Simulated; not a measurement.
We consider non-magnetic bcc Cr, described by LDA (PAW).

Numerical settings: plane-wave cutoff 520 eV, 22×22×22 k mesh, Fermi–Dirac smearing 0.053 eV (set by the program), no spin polarisation, scalar-relativistic PAW data made under PBE.

Computed at the level's own relaxed cell.

Elastic tensor (GPa, Voigt notation, ions relaxed):

```
  568.6   167.3   167.3     0.0     0.0     0.0
  167.3   568.6   167.3     0.0     0.0     0.0
  167.3   167.3   568.6     0.0     0.0     0.0
    0.0     0.0     0.0   103.8     0.0     0.0
    0.0     0.0     0.0     0.0   103.8     0.0
    0.0     0.0     0.0     0.0     0.0   103.8
```

Task: Work out the Voigt, Reuss and Hill averages of the bulk and shear moduli, Young's modulus and Poisson's ratio from the printed constants.

Result: K_V = [C11 + C22 + C33 + 2(C12 + C13 + C23)]/9 = [1705.8 + 2 × 501.9]/9 = 301.1 GPa. G_V = [1705.8 − 501.9 + 3 × 311.4]/15 = 142.5 GPa. From the compliances S = C⁻¹, K_R = 301.1 and G_R = 128.6 GPa. Hill means: K = 301.1, G = 135.6 GPa. E = 9KG/(3K + G) = 354 GPa, ν = (3K − 2G)/(6K + 2G) = 0.30, K/G = 2.22.

Measured, for comparison: elastic constant C11 394 GPa, elastic constant C12 88 GPa, elastic constant C44 104 GPa (4 K, zero-point motion not removed; as tabulated in Bienvenu et al. (2020), arXiv:2105.09651). Computed (rounded) less measured: elastic constant C11 +44 %, elastic constant C12 +90 %, elastic constant C44 0.0 %.

Note: shear constants of such metals converge slowly with the k mesh; the computed state has no moments, whereas real chromium at low temperature has a spin-density wave, so the differences from measurement also hold the effect of the missing magnetism.

The computed numbers hold no vibrational or temperature effects.
